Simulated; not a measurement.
YIr (CsCl type, Pm-3m), the unnamed program at the PBE level (PAW), all energies at zero smearing, with the estimated change up to a 700 eV cutoff added, with one set of potentials and settings (totals compare only within such a set). Cell of 2 atoms (1 Y, 1 Ir): -15785.538 eV.

```tsv
element	reference phase	E (eV/atom)
Y	P6_3/mmc, 2 atoms in the cell	-3848.6668
Ir	Fm-3m, 1 atoms in the cell	-11935.3137
```

Formation energy per atom, worked out: (-15785.538 − 1×(-3848.6668) − 1×(-11935.3137))/2 = -0.779 eV/atom (-75 kJ per mol of atoms), at 0 K, without zero-point energy or fitted corrections.

Measured, for comparison: ΔH_f (eV/atom) -0.68 [room temperature; 298 K; as given in Amanda Wang, Ryan Kingsbury, Matthew McDermott et al., Scientific Reports (2021), doi:10.1038/s41598-021-94550-5] against -0.78. The calculation is for a static lattice.

The first step of the workflow began from a Materials Project structure, measured or hypothetical; the Crystallography Open Database files this formula in space group No. 221, but the cells were not matched. Whether it is the stable phase at ambient conditions was not checked. The PBE relaxation kept the symmetry of its start; of distortions, only those at the zone centre were tested. The run is not spin-polarised. The references are the lowest solids computed at this level, not always the standard phases. Spin–orbit coupling is left out wherever it is not named.

Potentials: the later of the program's two PAW sets.
